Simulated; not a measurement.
# MgNH (triplet): the correlation ladder at distance N1–Mg2 = 4.145 Å, 6-31G, part 2 of 2

Gaussian basis; 6-31G, core rule «outside noble gas», up to 6 orbitals frozen. Earlier steps stand in the parts before.

## 12. CASSCF and MRCISD+Q, 4 electrons in 4 orbitals

Input file in.yaml:

```yaml
crystal:
  periodic: [false, false, false]
  atoms:
    - {symbol: N, position_ang: [0.000000, 0.000000, 1.044667]}
    - {symbol: Mg, position_ang: [0.000000, 0.000000, -3.100333]}
    - {symbol: H, position_ang: [0.000000, 0.000000, 2.055667]}
basis:
  gaussian: {orbitals: 6-31G}
magnetization: {spin_polarized: false, initial_magnetization: 2}
correlation: {method: fic_mrcisd_q, electrons: outside_noble_gas, active_space: {window: {electrons: 4, orbitals: 4}}}
```

Command:

```bash
> dft run in.yaml --threads 1 --pin off --events-out ev --progress --plain --max-ram 2393MiB
```

Standard output, cut to the lines that bear on the results:

```text
Functional definition: HF
  name "HF"
  cite "Fock, Z. Phys. 61, 126 (1930) doi:10.1007/BF01340294"
  parent pbe
[...]
296 factors; integrals over basis functions are off by at most 3.9e-4 eV
[...]
mean field -6926.21432124 eV, -254.5336815488 hartree, gradient 4.2e-6 eV, S^2 2.000000; 5 other end points of the search recorded, 0 dependent functions left out
reference -6926.21432124 eV, -254.5336815488 hartree; 11, 9 occupied and 13, 15 virtual orbitals, 296 factors
state -6926.85167948 eV, -254.5571040320 hartree
contracted CI cycle   1: correlation 0.00000000 eV, 0.0000000000 hartree, residual 1.02e1 eV
contracted CI cycle   2: correlation -1.98934485 eV, -0.0731070750 hartree, residual 2.33e0 eV
contracted CI cycle   3: correlation -2.09886895 eV, -0.0771320114 hartree, residual 5.75e-1 eV
contracted CI cycle   4: correlation -2.10532767 eV, -0.0773693647 hartree, residual 1.71e-1 eV
[...]
contracted CI cycle   2: correlation -2.25047988 eV, -0.0827036102 hartree, residual 2.01e0 eV
contracted CI cycle   3: correlation -2.37508125 eV, -0.0872826260 hartree, residual 6.22e-1 eV
contracted CI cycle   4: correlation -2.38593270 eV, -0.0876814096 hartree, residual 2.25e-1 eV
contracted CI cycle   5: correlation -2.38718520 eV, -0.0877274379 hartree, residual 6.22e-2 eV
contracted CI cycle   6: correlation -2.38728154 eV, -0.0877309784 hartree, residual 1.72e-2 eV
contracted CI cycle   7: correlation -2.38728846 eV, -0.0877312327 hartree, residual 5.34e-3 eV
contracted CI cycle   8: correlation -2.38728911 eV, -0.0877312566 hartree, residual 1.56e-3 eV
contracted CI cycle   9: correlation -2.38728917 eV, -0.0877312587 hartree, residual 5.19e-4 eV
state -6926.54819655 eV, -254.5459512401 hartree; corrected -6929.09934658 eV, -254.6397042744 hartree
state -6926.85167948 eV, -254.5571040320 hartree; corrected -6929.13786222 eV, -254.6411196981 hartree
Total energy: -6929.13786222 eV, -254.6411196981 hartree
```

It took 1.1 s on 1 thread of Arm Neoverse V2, shared host.

From the report: 10 determinants; active occupations 1.97, 1.00, 1.00, 0.03.

## 13. CASSCF and NEVPT2, 4 electrons in 4 orbitals

in.yaml, as its differences from that of step 12:

```diff
@@ -9,2 +9,2 @@
 magnetization: {spin_polarized: false, initial_magnetization: 2}
-correlation: {method: fic_mrcisd_q, electrons: outside_noble_gas, active_space: {window: {electrons: 4, orbitals: 4}}}
+correlation: {method: sc_nevpt2, electrons: outside_noble_gas, active_space: {window: {electrons: 4, orbitals: 4}}}
```

The command is unchanged.

Standard output, cut to the lines that bear on the results:

```text
Functional definition: HF
  name "HF"
  cite "Fock, Z. Phys. 61, 126 (1930) doi:10.1007/BF01340294"
  parent pbe
[...]
296 factors; integrals over basis functions are off by at most 3.9e-4 eV
[...]
mean field -6926.21432124 eV, -254.5336815488 hartree, gradient 4.2e-6 eV, S^2 2.000000; 5 other end points of the search recorded, 0 dependent functions left out
reference -6926.21432124 eV, -254.5336815488 hartree; 11, 9 occupied and 13, 15 virtual orbitals, 296 factors
state -6926.85167948 eV, -254.5571040320 hartree
state -6926.85167948 eV, -254.5571040320 hartree; corrected -6928.42500218 eV, -254.6149225751 hartree
state -6926.54819655 eV, -254.5459512401 hartree
state -6926.54819655 eV, -254.5459512401 hartree; corrected -6928.35796374 eV, -254.6124589576 hartree
state -6926.85167948 eV, -254.5571040320 hartree; corrected -6928.42500218 eV, -254.6149225751 hartree
Total energy: -6928.42500218 eV, -254.6149225751 hartree
```

Run time: 0.66 s. Hardware: 1 thread of Arm Neoverse V2, shared host.

From the report: 10 determinants; active occupations 1.97, 1.00, 1.00, 0.03.

## 14. CASSCF and MRCISD+Q, 8 electrons in 9 orbitals

in.yaml, as its differences from that of step 13:

```diff
@@ -9,2 +9,2 @@
 magnetization: {spin_polarized: false, initial_magnetization: 2}
-correlation: {method: sc_nevpt2, electrons: outside_noble_gas, active_space: {window: {electrons: 4, orbitals: 4}}}
+correlation: {method: fic_mrcisd_q, electrons: outside_noble_gas, active_space: {window: {electrons: 8, orbitals: 9}, shells: [{species: H, l: s, shell: 1}, {species: Mg, l: s, shell: 3}, {species: Mg, l: p, shell: 3}, {species: "N", l: s, shell: 2}, {species: "N", l: p, shell: 2}]}}
```

The command is unchanged.

Standard output, cut to the lines that bear on the results:

```text
Functional definition: HF
  name "HF"
  cite "Fock, Z. Phys. 61, 126 (1930) doi:10.1007/BF01340294"
  parent pbe
[...]
483 factors; integrals over basis functions are off by at most 1.3e-7 eV
[...]
mean field -6926.21431452 eV, -254.5336813021 hartree, gradient 4.2e-6 eV, S^2 2.000000; 5 other end points of the search recorded, 0 dependent functions left out
reference -6926.21431452 eV, -254.5336813021 hartree; 11, 9 occupied and 13, 15 virtual orbitals, 483 factors
state -6927.77512377 eV, -254.5910399841 hartree
contracted CI cycle   1: correlation 0.00000000 eV, 0.0000000000 hartree, residual 9.51e0 eV
contracted CI cycle   2: correlation -1.22782016 eV, -0.0451215586 hartree, residual 2.00e0 eV
contracted CI cycle   3: correlation -1.28480492 eV, -0.0472157100 hartree, residual 3.72e-1 eV
contracted CI cycle   4: correlation -1.28722680 eV, -0.0473047125 hartree, residual 8.61e-2 eV
contracted CI cycle   5: correlation -1.28735611 eV, -0.0473094644 hartree, residual 1.81e-2 eV
contracted CI cycle   6: correlation -1.28736149 eV, -0.0473096623 hartree, residual 4.12e-3 eV
contracted CI cycle   7: correlation -1.28736177 eV, -0.0473096725 hartree, residual 1.17e-3 eV
state -6927.77512377 eV, -254.5910399841 hartree; corrected -6929.08944961 eV, -254.6393405675 hartree
Total energy: -6929.08944961 eV, -254.6393405675 hartree
Checks for a lower state left out: starts, orbital_swaps
```

Wall time 3.6 s (1 thread of Arm Neoverse V2, shared host); peak memory 0.31 GiB.

From the report: 3,880 determinants; active occupations 2.00, 1.98, 1.85, 1.00, 1.00, 0.05, 0.05, 0.05, 0.03.

## 15. CASSCF and NEVPT2, 8 electrons in 9 orbitals

Input file in.yaml:

```yaml
crystal:
  periodic: [false, false, false]
  atoms:
    - {symbol: N, position_ang: [0.000000, 0.000000, 1.044667]}
    - {symbol: Mg, position_ang: [0.000000, 0.000000, -3.100333]}
    - {symbol: H, position_ang: [0.000000, 0.000000, 2.055667]}
basis:
  gaussian: {orbitals: 6-31G}
magnetization: {spin_polarized: false, initial_magnetization: 2}
correlation: {method: sc_nevpt2, electrons: outside_noble_gas, active_space: {window: {electrons: 8, orbitals: 9}, shells: [{species: H, l: s, shell: 1}, {species: Mg, l: s, shell: 3}, {species: Mg, l: p, shell: 3}, {species: "N", l: s, shell: 2}, {species: "N", l: p, shell: 2}]}}
```

Same command.

Standard output, cut to the lines that bear on the results:

```text
Functional definition: HF
  name "HF"
  cite "Fock, Z. Phys. 61, 126 (1930) doi:10.1007/BF01340294"
  parent pbe
[...]
483 factors; integrals over basis functions are off by at most 1.3e-7 eV
[...]
mean field -6926.21431452 eV, -254.5336813021 hartree, gradient 4.2e-6 eV, S^2 2.000000; 5 other end points of the search recorded, 0 dependent functions left out
reference -6926.21431452 eV, -254.5336813021 hartree; 11, 9 occupied and 13, 15 virtual orbitals, 483 factors
state -6927.77512377 eV, -254.5910399841 hartree
state -6927.77512377 eV, -254.5910399841 hartree; corrected -6928.76370749 eV, -254.6273697654 hartree
Total energy: -6928.76370749 eV, -254.6273697654 hartree
Checks for a lower state left out: starts, orbital_swaps
```

Wall time 2.7 s (1 thread of Arm Neoverse V2, shared host).

From the report: 3,880 determinants; active occupations 2.00, 1.98, 1.85, 1.00, 1.00, 0.05, 0.05, 0.05, 0.03.

## 16. Full CI

Input file in.yaml:

```yaml
crystal:
  periodic: [false, false, false]
  atoms:
    - {symbol: N, position_ang: [0.000000, 0.000000, 1.044667]}
    - {symbol: Mg, position_ang: [0.000000, 0.000000, -3.100333]}
    - {symbol: H, position_ang: [0.000000, 0.000000, 2.055667]}
basis:
  gaussian: {orbitals: 6-31G}
magnetization: {spin_polarized: false, initial_magnetization: 2}
correlation: {method: fci, electrons: outside_noble_gas}
```

Launched as before.

Standard output, cut to the lines that bear on the results:

```text
Functional definition: HF
  name "HF"
  cite "Fock, Z. Phys. 61, 126 (1930) doi:10.1007/BF01340294"
  parent pbe
[...]
483 factors; integrals over basis functions are off by at most 1.3e-7 eV
[...]
mean field -6926.21431452 eV, -254.5336813021 hartree, gradient 4.2e-6 eV, S^2 2.000000; 5 other end points of the search recorded, 0 dependent functions left out
[...]
6 core orbitals not correlated: weight in the atoms' cores, before any rotation towards them, 1.000 or more for the frozen orbitals, at most 0.000 for the correlated occupied ones
reference -6926.21431452 eV, -254.5336813021 hartree; 5, 3 occupied and 13, 15 virtual orbitals, 483 factors
state -6929.09407724 eV, -254.6395106298 hartree
Total energy: -6929.09407724 eV, -254.6395106298 hartree
```

It took 14 s on 1 thread of Arm Neoverse V2, shared host; peak memory 0.32 GiB.

From the report: 2,340,352 determinants, symmetry A2.

## 17. How many determinants matter

Natural occupations of the FCI state about the gap (report; correlated orbitals 1 to 10): 1.983, 1.967, 1.851, 0.994, 0.994, 0.050, 0.050, 0.047, 0.030, 0.013. The count of effectively unpaired electrons, Σ n²(2 − n)², is 2.11; a single determinant of this spin has 2.

## 18. All levels against the top one

The yardstick is full CI for this spin, exact in this basis with these frozen cores. Rows without a time are mean-field rows or come out of runs for another level: lower rungs of the coupled-cluster runs, CASSCF and MRCISD of the multireference runs, or the Hartree-Fock search.

| method | energy from the lowest ROHF (kcal/mol) | from FCI (kcal/mol) | time |
| --- | --- | --- | --- |
| ROHF | 0.00 | +66.41 |  |
| UHF | -2.92 | +63.49 |  |
| RMP2 | -48.51 | +17.90 |  |
| UMP2 | -49.27 | +17.14 |  |
| CISD | -61.79 | +4.62 | 0.72 s |
| RCCSD | -65.97 | +0.44 |  |
| UCCSD | -65.99 | +0.42 |  |
| RCCSD(T) | -66.27 | +0.14 | 0.6 s |
| UCCSD(T) | -66.29 | +0.12 | 0.78 s |
| BCCD(T) | -66.27 | +0.14 | 0.69 s |
| RCCSDT | -66.35 | +0.06 |  |
| UCCSDT | -66.37 | +0.04 |  |
| CISDTQ | -66.30 | +0.11 | 4.6 s |
| RCCSDT(Q) | -66.40 | +0.01 | 2.6 s |
| UCCSDT(Q) | -66.42 | -0.01 | 2.6 s |
| RCCSDTQ | -66.41 | 0.00 | 22 s |
| UCCSDTQ | -66.43 | -0.02 | 24 s |
| CASSCF pair | -14.70 | +51.71 |  |
| NEVPT2 pair | -50.98 | +15.43 | 0.66 s |
| MRCISD pair | -63.26 | +3.15 |  |
| MRCISD+Q pair | -67.42 | -1.01 | 1.1 s |
| CASSCF valence | -35.99 | +30.42 |  |
| NEVPT2 valence | -58.79 | +7.62 | 2.7 s |
| MRCISD valence | -65.68 | +0.73 |  |
| MRCISD+Q valence | -66.30 | +0.11 | 3.6 s |
| FCI | -66.41 | 0 | 14 s |

Among the levels timed on like hardware and quicker than the yardstick, those that no quicker one beats, quickest first: RCCSD(T) (0.6 s, +0.14 kcal/mol); UCCSD(T) (0.78 s, +0.12 kcal/mol); RCCSDT(Q) (2.6 s, +0.01 kcal/mol).

## 19. What came out

The summary covers parts 1 to 2.

| quantity | value |
| --- | --- |
| FCI from the ROHF energy | -2.8798 eV |
| RMP2 from FCI | +17.90 kcal/mol |
| UMP2 from FCI | +17.14 kcal/mol |
| RCCSD from FCI | +0.44 kcal/mol |
| RCCSD(T) from FCI | +0.14 kcal/mol |
| UCCSD(T) from FCI | +0.12 kcal/mol |
| RCCSDT(Q) from FCI | +0.01 kcal/mol |
| UCCSDT(Q) from FCI | -0.01 kcal/mol |
| NEVPT2 pair from FCI | +15.43 kcal/mol |
| MRCISD+Q pair from FCI | -1.01 kcal/mol |
| NEVPT2 valence from FCI | +7.62 kcal/mol |
| levels within 1 kcal/mol (43 meV) | RCCSD, UCCSD, RCCSD(T), UCCSD(T), BCCD(T), RCCSDT, UCCSDT, CISDTQ, RCCSDT(Q), UCCSDT(Q), RCCSDTQ, UCCSDTQ, MRCISD valence, MRCISD+Q valence |
| T1 diagnostic | 0.017 |
| effectively unpaired electrons | 2.11 |

What this shows: RCCSD(T) misses by +0.14 kcal/mol, 0.2 % of the correlation energy. MRCISD+Q pair falls below full CI: the +Q correction isn't variational, and the cores differ from full CI's. One determinant dominates. Of the multireference levels listed MRCISD+Q valence comes nearest in total energy (+0.11 kcal/mol), which doesn't show that its space is the better one. These misses are within one basis, not against nature; the frozen cores of restricted and unrestricted runs differ, which can shift their rows.

Levels on UHF freeze UHF's core orbitals, full CI those of ROHF, so the U rows can settle a little off it for that reason alone.

With open shells the CI space here admits some higher excitations, so it is larger than plain CISD.

RCCSDT(Q) reaches 0.01 kcal/mol from the reference in 2.6 s, where FCI took 14 s; the quickest level in the cost chart, RCCSD(T), takes 0.6 s and misses by 0.14 kcal/mol.
